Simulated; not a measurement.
**BN (triplet): correlated methods under varied settings at distance B1–N2 = 1.315 Å**

What do other methods and options give for BN (triplet) at this geometry, and how long do they take?

Method: the settings change from run to run; program: unnamed code, Gaussian basis.

12 further runs of the same task are left out: 11 that didn't finish, 1 set aside as unsound or not needed.

## 1. The system

The geometry derives from a PBE0/def2-TZVP stationary point (not a proven minimum). One bond is set to the value named and the two fragments are kept rigid.

2 atoms, charge 0, spin multiplicity 3.

Atoms are counted from 1 here; the program's logs count them from 0.

Bond lengths: B1–N2 1.315 Å.

## 2. NEVPT2(2,8)/6-31G

The input, in.yaml:

```yaml
crystal:
  periodic: [false, false, false]
  atoms:
    - {symbol: B, position_ang: [0.000000, 0.000000, 0.000000]}
    - {symbol: N, position_ang: [0.000000, 0.000000, 1.315453]}
basis:
  gaussian: {orbitals: 6-31G}
magnetization: {spin_polarized: false, initial_magnetization: 2}
correlation: {method: sc_nevpt2, electrons: all, active_space: {window: {electrons: 2, orbitals: 8}}}
```

Run with:

```
$ dft run in.yaml --threads 1 --pin off --events-out ev --progress --plain --max-ram 2393MiB
```

Standard output:

```text
Functional definition: HF
  name "HF"
  cite "Fock, Z. Phys. 61, 126 (1930) doi:10.1007/BF01340294"
  parent pbe
  exchange = exact_x
  correlation = 0
258 factors; integrals over basis functions are off by at most 1.2e-4 eV
mean field evaluation 1: about -2146.6793 eV, gradient 1.8e1 eV
mean field evaluation 2: about -2146.6825 eV, gradient 1.8e1 eV
mean field evaluation 4: about -2148.0756 eV, gradient 4.5e0 eV
mean field evaluation 8: about -2148.3877 eV, gradient 1.9e-1 eV
mean field evaluation 16: about -2147.2594 eV, gradient 1.4e-1 eV
mean field evaluation 32: about -2148.3882 eV, gradient 1.2e-6 eV
mean field -2148.38824747 eV, -78.9518118646 hartree, gradient 3.0e-6 eV, S^2 2.000000; 7 other end points of the search recorded, 0 dependent functions left out
reference -2148.38824747 eV, -78.9518118646 hartree; 7, 5 occupied and 11, 13 virtual orbitals, 258 factors
state -2148.47347637 eV, -78.9549439688 hartree
state -2148.47347637 eV, -78.9549439688 hartree; corrected -2152.12239630 eV, -79.0890393032 hartree
state -2147.43862285 eV, -78.9169138036 hartree
state -2147.43862285 eV, -78.9169138036 hartree; corrected -2149.58985238 eV, -78.9959700308 hartree
state -2148.47347637 eV, -78.9549439688 hartree; corrected -2152.12239630 eV, -79.0890393032 hartree
WARN: 2 active orbitals are nearly empty or full. The corrections depend on them more than the energy does, and are more stable in an active space without them
Total energy: -2152.12239630 eV, -79.0890393032 hartree
```

It took 0.69 s on 1 thread of Arm Neoverse V2, shared host.

From the report: 18 determinants; active occupations 1.00, 1.00, 0.00, 0.00, 0.00, 0.00, 0.00, 0.00. The report marks this result as in doubt.

## 3. CCSDT(Q)/B on ROHF/6-31G*

The input, in.yaml:

```yaml
crystal:
  periodic: [false, false, false]
  atoms:
    - {symbol: B, position_ang: [0.000000, 0.000000, 0.000000]}
    - {symbol: N, position_ang: [0.000000, 0.000000, 1.315453]}
basis:
  gaussian: {orbitals: "6-31G*"}
magnetization: {spin_polarized: false, initial_magnetization: 2}
correlation: {method: ccsdt_q_b, electrons: valence}
```

The command is unchanged.

Standard output, cut to the lines that bear on the results:

```text
Functional definition: HF
  name "HF"
  cite "Fock, Z. Phys. 61, 126 (1930) doi:10.1007/BF01340294"
  parent pbe
[...]
486 factors; integrals over basis functions are off by at most 1.1e-7 eV
[...]
mean field -2149.30433842 eV, -78.9854775861 hartree, gradient 1.1e-6 eV, S^2 2.000000; 7 other end points of the search recorded, 0 dependent functions left out
[...]
determinant -2149.30433842 eV, -78.9854775861 hartree, with singles and doubles -2154.88335079 eV, -79.1905025092 hartree
determinant -2148.26280292 eV, -78.9472018625 hartree, with singles and doubles -2153.28395201 eV, -79.1317256882 hartree
determinant -2147.56168561 eV, -78.9214362768 hartree, with singles and doubles -2153.44125020 eV, -79.1375062900 hartree
2 core orbitals not correlated: weight in the atoms' cores, before any rotation towards them, 1.000 or more for the frozen orbitals, at most 0.000 for the correlated occupied ones
reference -2149.30433842 eV, -78.9854775861 hartree; 5, 3 occupied and 23, 25 virtual orbitals, 486 factors
second order -5.00633546 eV of doubles, -0.05408697 eV of singles
cycle   1  -5.27236544 eV  change   -2.1e-1 eV  update   9.3e-2
[...]
cycle  19  -5.86466031 eV  change   -4.1e-7 eV  update   7.1e-7
perturbative correction -0.01832633 eV, -0.0006734801 hartree
Total energy: -2155.18732506 eV, -79.2016733573 hartree
```

It took 5.5 s on 1 thread of Arm Neoverse V2, shared host.

From the report: correlation -5.8830 eV; T1 0.042; largest double amplitude 0.11.

## 4. CISD/6-31G

The input, in.yaml:

```yaml
crystal:
  periodic: [false, false, false]
  atoms:
    - {symbol: B, position_ang: [0.000000, 0.000000, 0.000000]}
    - {symbol: N, position_ang: [0.000000, 0.000000, 1.315453]}
basis:
  gaussian: {orbitals: 6-31G}
magnetization: {spin_polarized: false, initial_magnetization: 2}
correlation: {active_space: {ras: {orbitals: [5, 2, 11], electrons: 12, max_holes: 2, max_particles: 2}, fixed_orbitals: true}}
scf: {lower_state_search: light}
```

Launched as before.

Standard output:

```text
Functional definition: HF
  name "HF"
  cite "Fock, Z. Phys. 61, 126 (1930) doi:10.1007/BF01340294"
  parent pbe
  exchange = exact_x
  correlation = 0
258 factors; integrals over basis functions are off by at most 1.2e-4 eV
mean field evaluation 1: about -2146.6793 eV, gradient 1.8e1 eV
mean field evaluation 2: about -2146.6825 eV, gradient 1.8e1 eV
mean field evaluation 4: about -2148.0756 eV, gradient 4.5e0 eV
mean field evaluation 8: about -2148.3877 eV, gradient 1.9e-1 eV
mean field evaluation 16: about -2147.2594 eV, gradient 1.4e-1 eV
mean field evaluation 32: about -2148.3882 eV, gradient 1.2e-6 eV
mean field -2148.38824747 eV, -78.9518118646 hartree, gradient 3.0e-6 eV, S^2 2.000000; 7 other end points of the search recorded, 0 dependent functions left out
reference -2148.38824747 eV, -78.9518118646 hartree; 7, 5 occupied and 11, 13 virtual orbitals, 258 factors
state -2152.17812969 eV, -79.0910874674 hartree
Total energy: -2152.17812969 eV, -79.0910874674 hartree
```

Wall time 0.69 s (1 thread of Arm Neoverse V2, shared host).

From the report: 7,576 determinants.

## 5. CCSDT(Q)/B on UHF/STO-3G

The input, in.yaml:

```yaml
crystal:
  periodic: [false, false, false]
  atoms:
    - {symbol: B, position_ang: [0.000000, 0.000000, 0.000000]}
    - {symbol: N, position_ang: [0.000000, 0.000000, 1.315453]}
basis:
  gaussian: {orbitals: STO-3G}
magnetization: {spin_polarized: true, initial_magnetization: 2}
correlation: {method: ccsdt_q_b, electrons: valence}
scf: {lower_state_search: full}
```

The command is unchanged.

Standard output:

```text
Functional definition: HF
  name "HF"
  cite "Fock, Z. Phys. 61, 126 (1930) doi:10.1007/BF01340294"
  parent pbe
  exchange = exact_x
  correlation = 0
149 factors; integrals over basis functions are off by at most 2.0e-8 eV
mean field evaluation 1: about -2119.1270 eV, gradient 1.2e1 eV
mean field evaluation 2: about -2119.1420 eV, gradient 1.2e1 eV
mean field evaluation 4: about -2120.4228 eV, gradient 2.4e0 eV
mean field evaluation 8: about -2120.8377 eV, gradient 7.8e-1 eV
mean field evaluation 16: about -2120.9531 eV, gradient 1.5e-4 eV
mean field evaluation 32: about -2120.9336 eV, gradient 4.7e-1 eV
mean field evaluation 64: about -2117.0111 eV, gradient 2.4e1 eV
mean field evaluation 96: about -2120.4303 eV, gradient 9.8e-1 eV
mean field evaluation 128: about -2119.5786 eV, gradient 9.9e-1 eV
mean field evaluation 160: about -2119.3584 eV, gradient 2.0e0 eV
mean field evaluation 192: about -2120.9531 eV, gradient 1.9e-4 eV
mean field evaluation 224: about -2111.9498 eV, gradient 1.2e0 eV
mean field evaluation 256: about -2120.9531 eV, gradient 3.5e-2 eV
mean field evaluation 288: about -2112.3051 eV, gradient 2.0e1 eV
mean field evaluation 320: about -2119.4336 eV, gradient 1.4e-2 eV
mean field evaluation 352: about -2110.6053 eV, gradient 1.9e1 eV
mean field evaluation 384: about -2116.0620 eV, gradient 2.9e-2 eV
mean field evaluation 416: about -2119.0726 eV, gradient 1.1e0 eV
mean field evaluation 448: about -2116.1702 eV, gradient 2.0e0 eV
mean field evaluation 480: about -2116.0620 eV, gradient 1.3e-4 eV
mean field evaluation 512: about -2120.9587 eV, gradient 4.7e-2 eV
mean field -2120.95313210 eV, -77.9435899710 hartree, gradient 2.2e-6 eV, S^2 2.146497; 17 other end points of the search recorded, 0 dependent functions left out
determinant -2120.95313210 eV, -77.9435899710 hartree, with singles and doubles -2123.74229079 eV, -78.0460896623 hartree
determinant -2119.43359540 eV, -77.8877480272 hartree, with singles and doubles -2122.80139402 eV, -78.0115123436 hartree
determinant -2119.42187587 eV, -77.8873173424 hartree, with singles and doubles -2121.17188804 eV, -77.9516291036 hartree
2 core orbitals not correlated: weight in the atoms' cores, before any rotation towards them, 1.000 or more for the frozen orbitals, at most 0.000 for the correlated occupied ones
reference -2120.95313210 eV, -77.9435899710 hartree; 5, 3 occupied and 3, 5 virtual orbitals, 149 factors
second order -2.02979307 eV of doubles, -0.00000000 eV of singles
cycle   1  -2.28038491 eV  change   -2.5e-1 eV  update   9.9e-2
cycle   2  -2.54535864 eV  change   -2.6e-1 eV  update   5.6e-2
cycle   3  -2.82811462 eV  change   -2.8e-1 eV  update   4.4e-2
cycle   4  -2.91618262 eV  change   -8.8e-2 eV  update   2.2e-2
cycle   5  -2.93929062 eV  change   -2.3e-2 eV  update   1.4e-2
cycle   6  -2.97605036 eV  change   -3.7e-2 eV  update   6.8e-3
cycle   7  -2.96682017 eV  change    9.2e-3 eV  update   2.3e-3
cycle   8  -2.97323911 eV  change   -6.4e-3 eV  update   1.0e-3
cycle   9  -2.97469339 eV  change   -1.5e-3 eV  update   5.0e-4
cycle  10  -2.97392616 eV  change    7.7e-4 eV  update   2.4e-4
cycle  11  -2.97381017 eV  change    1.2e-4 eV  update   1.3e-4
cycle  12  -2.97371471 eV  change    9.5e-5 eV  update   6.7e-5
cycle  13  -2.97373714 eV  change   -2.2e-5 eV  update   3.6e-5
cycle  14  -2.97371878 eV  change    1.8e-5 eV  update   1.4e-5
cycle  15  -2.97371921 eV  change   -4.2e-7 eV  update   5.9e-6
cycle  16  -2.97372233 eV  change   -3.1e-6 eV  update   2.8e-6
cycle  17  -2.97372257 eV  change   -2.4e-7 eV  update   1.1e-6
cycle  18  -2.97372190 eV  change    6.7e-7 eV  update   7.1e-7
cycle  19  -2.97372112 eV  change    7.7e-7 eV  update   4.1e-7
cycle  20  -2.97372031 eV  change    8.1e-7 eV  update   2.3e-7
perturbative correction 0.00687758 eV, 0.0002527464 hartree
Total energy: -2123.91997483 eV, -78.0526194305 hartree
```

Wall time 1.8 s (1 thread of Arm Neoverse V2, shared host).

From the report: ⟨S²⟩ of the determinant 2.146 (pure triplet: 2.00); correlation -2.9668 eV; T1 0.064; largest double amplitude 0.17.

## 6. BCCD(T) on UHF/6-31G

The input, in.yaml:

```yaml
crystal:
  periodic: [false, false, false]
  atoms:
    - {symbol: B, position_ang: [0.000000, 0.000000, 0.000000]}
    - {symbol: N, position_ang: [0.000000, 0.000000, 1.315453]}
basis:
  gaussian: {orbitals: 6-31G}
magnetization: {spin_polarized: true, initial_magnetization: 2}
correlation: {method: bccd_t, electrons: outside_noble_gas, diis_vectors: 12}
accuracy: high
```

The command is unchanged.

Standard output, cut to the lines that bear on the results:

```text
Functional definition: HF
  name "HF"
  cite "Fock, Z. Phys. 61, 126 (1930) doi:10.1007/BF01340294"
  parent pbe
[...]
416 factors; integrals over basis functions are off by at most 3.2e-9 eV
[...]
mean field -2148.46890210 eV, -78.9547758677 hartree, gradient 5.5e-8 eV, S^2 2.073652; 12 other end points of the search recorded, 0 dependent functions left out
determinant -2148.46890210 eV, -78.9547758677 hartree, with singles and doubles -2152.28034293 eV, -79.0948437345 hartree
determinant -2147.34031274 eV, -78.9133009738 hartree, with singles and doubles -2150.39005812 eV, -79.0253770491 hartree
determinant -2146.92145033 eV, -78.8979080639 hartree, with singles and doubles -2151.19328234 eV, -79.0548949948 hartree
2 core orbitals not correlated: weight in the atoms' cores, before any rotation towards them, 1.000 or more for the frozen orbitals, at most 0.000 for the correlated occupied ones
reference -2148.46890210 eV, -78.9547758677 hartree; 5, 3 occupied and 11, 13 virtual orbitals, 416 factors
second order -3.32691476 eV of doubles, -0.00000000 eV of singles
cycle   1  -3.77118408 eV  change    4.0e-2 eV  update   2.5e-2
[...]
cycle  26  -3.77175210 eV  change   1.8e-10 eV  update  5.5e-10
perturbative correction -0.19531692 eV, -0.0071777645 hartree
Total energy: -2152.43597112 eV, -79.1005629652 hartree
```

It took 1 s on 1 thread of Arm Neoverse V2, shared host.

From the report: ⟨S²⟩ of the determinant 2.074 (pure triplet: 2.00); correlation -3.9671 eV; largest double amplitude 0.11.

## 7. MRCISD+Q(relaxed)(4,3)/6-31G

The input, in.yaml:

```yaml
crystal:
  periodic: [false, false, false]
  atoms:
    - {symbol: B, position_ang: [0.000000, 0.000000, 0.000000]}
    - {symbol: N, position_ang: [0.000000, 0.000000, 1.315453]}
basis:
  gaussian: {orbitals: 6-31G, fitting: {mean_field: def2-universal-jkfit}}
magnetization: {spin_polarized: false, initial_magnetization: 2}
correlation: {method: fic_mrcisd_q_relaxed, electrons: outside_noble_gas, active_space: {window: {electrons: 4, orbitals: 3}}}
```

The command is unchanged.

Standard output, cut to the lines that bear on the results:

```text
Functional definition: HF
  name "HF"
  cite "Fock, Z. Phys. 61, 126 (1930) doi:10.1007/BF01340294"
  parent pbe
[...]
152 factors; integrals over basis functions are off by at most 3.9e-3 eV
[...]
mean field -2148.38777468 eV, -78.9517944901 hartree, gradient 1.1e-6 eV, S^2 2.000000; 7 other end points of the search recorded, 0 dependent functions left out
reference -2148.38777468 eV, -78.9517944901 hartree; 7, 5 occupied and 11, 13 virtual orbitals, 152 factors
state -2148.38777468 eV, -78.9517944901 hartree
contracted CI cycle   1: correlation 0.00000000 eV, 0.0000000000 hartree, residual 1.53e1 eV
contracted CI cycle   2: correlation -3.37861334 eV, -0.1241617500 hartree, residual 3.03e0 eV
contracted CI cycle   3: correlation -3.62874538 eV, -0.1333539331 hartree, residual 1.59e0 eV
contracted CI cycle   4: correlation -3.68690388 eV, -0.1354912185 hartree, residual 6.16e-1 eV
[...]
contracted CI cycle   3: correlation -2.93399000 eV, -0.1078221439 hartree, residual 1.03e0 eV
contracted CI cycle   4: correlation -2.96553101 eV, -0.1089812547 hartree, residual 4.68e-1 eV
contracted CI cycle   5: correlation -2.97163947 eV, -0.1092057364 hartree, residual 1.55e-1 eV
contracted CI cycle   6: correlation -2.97229582 eV, -0.1092298568 hartree, residual 5.84e-2 eV
contracted CI cycle   7: correlation -2.97238512 eV, -0.1092331383 hartree, residual 2.31e-2 eV
contracted CI cycle   8: correlation -2.97239893 eV, -0.1092336458 hartree, residual 8.56e-3 eV
contracted CI cycle   9: correlation -2.97240103 eV, -0.1092337233 hartree, residual 3.22e-3 eV
contracted CI cycle  10: correlation -2.97240126 eV, -0.1092337316 hartree, residual 9.66e-4 eV
state -2147.25890761 eV, -78.9103093901 hartree; corrected -2150.48689229 eV, -79.0289356392 hartree
state -2148.38777468 eV, -78.9517944901 hartree; corrected -2152.44157249 eV, -79.1007688116 hartree
WARN: 1 active orbitals are nearly empty or full. The corrections depend on them more than the energy does, and are more stable in an active space without them
Total energy: -2152.44157249 eV, -79.1007688116 hartree
```

Wall time 0.42 s (1 thread of Arm Neoverse V2, shared host).

From the report: 2 determinants; active occupations 2.00, 1.00, 1.00. The report marks this result as in doubt.

## 8. CISDT/6-31G

The input, in.yaml:

```yaml
crystal:
  periodic: [false, false, false]
  atoms:
    - {symbol: B, position_ang: [0.000000, 0.000000, 0.000000]}
    - {symbol: N, position_ang: [0.000000, 0.000000, 1.315453]}
basis:
  gaussian: {orbitals: 6-31G}
magnetization: {spin_polarized: false, initial_magnetization: 2}
correlation: {active_space: {ras: {orbitals: [5, 2, 11], electrons: 12, max_holes: 3, max_particles: 3}, fixed_orbitals: true}}
scf: {lower_state_search: off}
```

Launched as before.

Standard output:

```text
Functional definition: HF
  name "HF"
  cite "Fock, Z. Phys. 61, 126 (1930) doi:10.1007/BF01340294"
  parent pbe
  exchange = exact_x
  correlation = 0
these checks for a lower state are left out or cut short: stability, starts, cluster_reference, orbital_swaps, neighbouring_geometries, increment
258 factors; integrals over basis functions are off by at most 1.2e-4 eV
mean field evaluation 1: about -2146.6793 eV, gradient 1.8e1 eV
mean field evaluation 2: about -2146.6825 eV, gradient 1.8e1 eV
mean field evaluation 4: about -2148.0756 eV, gradient 4.5e0 eV
mean field evaluation 8: about -2148.3877 eV, gradient 1.9e-1 eV
mean field -2148.38824747 eV, -78.9518118646 hartree, gradient 3.0e-6 eV, S^2 2.000000; 0 other end points of the search recorded, 0 dependent functions left out
reference -2148.38824747 eV, -78.9518118646 hartree; 7, 5 occupied and 11, 13 virtual orbitals, 258 factors
state -2152.36326853 eV, -79.0978911944 hartree
Total energy: -2152.36326853 eV, -79.0978911944 hartree
Checks for a lower state left out: stability, starts, cluster_reference, orbital_swaps, neighbouring_geometries, increment
```

Wall time 2.8 s (1 thread of Arm Neoverse V2, shared host).

From the report: 129,462 determinants.

## 9. CCSD on UHF/def2-SVPD

The input, in.yaml:

```yaml
crystal:
  periodic: [false, false, false]
  atoms:
    - {symbol: B, position_ang: [0.000000, 0.000000, 0.000000]}
    - {symbol: N, position_ang: [0.000000, 0.000000, 1.315453]}
basis:
  gaussian: {orbitals: def2-SVPD, fitting: {mean_field: def2-universal-jkfit}}
magnetization: {spin_polarized: true, initial_magnetization: 2}
correlation: {method: ccsd, electrons: all}
```

Launched as before.

Standard output, cut to the lines that bear on the results:

```text
Functional definition: HF
  name "HF"
  cite "Fock, Z. Phys. 61, 126 (1930) doi:10.1007/BF01340294"
  parent pbe
[...]
152 factors; integrals over basis functions are off by at most 2.3e-1 eV
[...]
mean field -2147.74061655 eV, -78.9280118673 hartree, gradient 1.9e-6 eV, S^2 2.048676; 14 other end points of the search recorded, 0 dependent functions left out
determinant -2147.74061655 eV, -78.9280118673 hartree, with singles and doubles -2153.43608741 eV, -79.1373165610 hartree
determinant -2146.71481905 eV, -78.8903145045 hartree, with singles and doubles -2151.82039550 eV, -79.0779409785 hartree
determinant -2146.15533077 eV, -78.8697536896 hartree, with singles and doubles -2152.19359782 eV, -79.0916559108 hartree
reference -2147.74061655 eV, -78.9280118673 hartree; 7, 5 occupied and 33, 35 virtual orbitals, 152 factors
second order -5.13995650 eV of doubles, -0.00000000 eV of singles
cycle   1  -5.68855941 eV  change   -1.7e-1 eV  update   2.0e-2
[...]
cycle  11  -5.71328810 eV  change    8.6e-6 eV  update   1.1e-5
Total energy: -2153.45390464 eV, -79.1379713322 hartree
```

Run time: 1.9 s. Hardware: 1 thread of Arm Neoverse V2, shared host.

From the report: ⟨S²⟩ of the determinant 2.049 (pure triplet: 2.00); correlation -5.7133 eV; T1 0.034; largest double amplitude 0.07.

## 10. CCSDT(Q) on ROHF/def2-SVP

The input, in.yaml:

```yaml
crystal:
  periodic: [false, false, false]
  atoms:
    - {symbol: B, position_ang: [0.000000, 0.000000, 0.000000]}
    - {symbol: N, position_ang: [0.000000, 0.000000, 1.315453]}
basis:
  gaussian: {orbitals: def2-SVP}
magnetization: {spin_polarized: false, initial_magnetization: 2}
correlation: {method: ccsdt_q, electrons: outside_noble_gas}
accuracy: high
scf: {lower_state_search: off}
output: {forces: true}
```

Launched as before.

Standard output, cut to the lines that bear on the results:

```text
Functional definition: HF
  name "HF"
  cite "Fock, Z. Phys. 61, 126 (1930) doi:10.1007/BF01340294"
  parent pbe
[...]
559 factors; integrals over basis functions are off by at most 3.0e-9 eV
[...]
mean field -2147.51357919 eV, -78.9196683982 hartree, gradient 2.7e-8 eV, S^2 2.000000; 0 other end points of the search recorded, 0 dependent functions left out
2 core orbitals not correlated: weight in the atoms' cores, before any rotation towards them, 1.000 or more for the frozen orbitals, at most 0.000 for the correlated occupied ones
reference -2147.51357919 eV, -78.9196683982 hartree; 5, 3 occupied and 21, 23 virtual orbitals, 559 factors
second order -4.92816848 eV of doubles, -0.05136795 eV of singles
cycle   1  -5.19145902 eV  change   -2.1e-1 eV  update   9.1e-2
[...]
cycle  33  -5.77294193 eV  change  -5.8e-10 eV  update  5.5e-10
perturbative correction -0.01845904 eV, -0.0006783571 hartree
[...]
Total energy: -2153.30498016 eV, -79.1324984582 hartree
Atom 0 at     0.000000     0.000000     0.000000 Å, force    -0.000000    -0.000000    -1.258029 eV/Å
Atom 1 at     0.000000     0.000000     1.315453 Å, force     0.000000     0.000000     1.258029 eV/Å
Dipole moment:     0.000000    -0.000000    -0.347150 e Å
Checks for a lower state left out: starts, cluster_reference, orbital_swaps, neighbouring_geometries, increment
```

Run time: 32 s. Hardware: 1 thread of Arm Neoverse V2, shared host; peak memory 0.52 GiB.

From the report: correlation -5.7914 eV; T1 0.041; largest double amplitude 0.11.

## 11. All runs side by side

Where basis and cores are those of an earlier FCI/6-31G run (-2152.4909 eV), and the state is the same kind, the miss against it is given. † marks a result that the program doubts.

```csv
level,correlated,functions,energy (eV),from FCI (meV),time
"NEVPT2(2,8)/6-31G †",all,18,-2152.1224,,0.69 s
CCSDT(Q)/B on ROHF/6-31G*,valence,30,-2155.1873,,5.5 s
CISD/6-31G,all,18,-2152.1781,,0.69 s
CCSDT(Q)/B on UHF/STO-3G,valence,10,-2123.9200,,1.8 s
BCCD(T) on UHF/6-31G,outside noble gas,18,-2152.4360,54.9,1 s
"MRCISD+Q(relaxed)(4,3)/6-31G †",outside noble gas,18,-2152.4416,49.3,0.42 s
CISDT/6-31G,all,18,-2152.3633,,2.8 s
CCSD on UHF/def2-SVPD,all,40,-2153.4539,,1.9 s
CCSDT(Q) on ROHF/def2-SVP,outside noble gas,28,-2153.3050,,32 s
```

## 12. Results

| quantity | value |
| --- | --- |
| runs | 9 |
| quickest | MRCISD+Q(relaxed)(4,3)/6-31G †, 0.42 s |
| slowest | CCSDT(Q) on ROHF/def2-SVP, 32 s |

In words: Total energies in different bases, with other cores or another treatment of relativity can't be set against each other. CCSDT(Q) on ROHF/def2-SVP took 75 times as long as MRCISD+Q(relaxed)(4,3)/6-31G †; the jobs differ in more than the method. Among the correlated runs with a miss given, it spans +49 to +55 meV.
